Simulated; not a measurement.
Rock-salt RbF, treated with RPBE (PAW).

Numerical settings: plane-wave cutoff 520 eV, 10×10×10 k mesh, Fermi–Dirac smearing 0.01 eV, scalar-relativistic PAW data made under PBE.

Energies at three volumes about the minimum:

| V (Å³/atom) | E − E_lowest (meV/atom) |
|---|---|
| 25.482 | 0.63 |
| 26.002 | 0.00 |
| 26.522 | 0.59 |

### Question
Fit a parabola by hand: where is the minimum, what lattice constant follows, and what is the bulk modulus?

### Answer
Slopes: (0.00 − 0.63)/(26.002 − 25.482) = -1.212 and (0.59 − 0.00)/(26.522 − 26.002) = 1.135 meV/Å³. Curvature E″ = 2 × (1.135 − (-1.212))/(26.522 − 25.482) = 4.513 meV/Å⁶. From the middle of the first interval, the slope vanishes at V0 = 25.7420 − (-1.212)/4.513 = 26.011 Å³/atom. B = V0 E″ = 26.011 × 4.513 meV/Å³ × 0.1602 GPa per meV/Å³ = 18.8 GPa. With 8 atoms in the cube, a = (8 × 26.011)^(1/3) = 5.926 Å. The full Birch–Murnaghan fit to all volumes gives V0 = 26.002 Å³/atom and B0 = 18.8 GPa.

Measured, for comparison: bulk modulus 30.1 GPa (4 K, zero-point motion not removed; as tabulated in Doll and Stoll (1998), arXiv:cond-mat/9801031). Computed (rounded) less measured: bulk modulus -38 %.

Note: the cell is over a tenth larger than the published one: the level's own overestimate first of all, though another phase or state, or a fault of the published cell, is possible.

The program is an electronic-structure code.
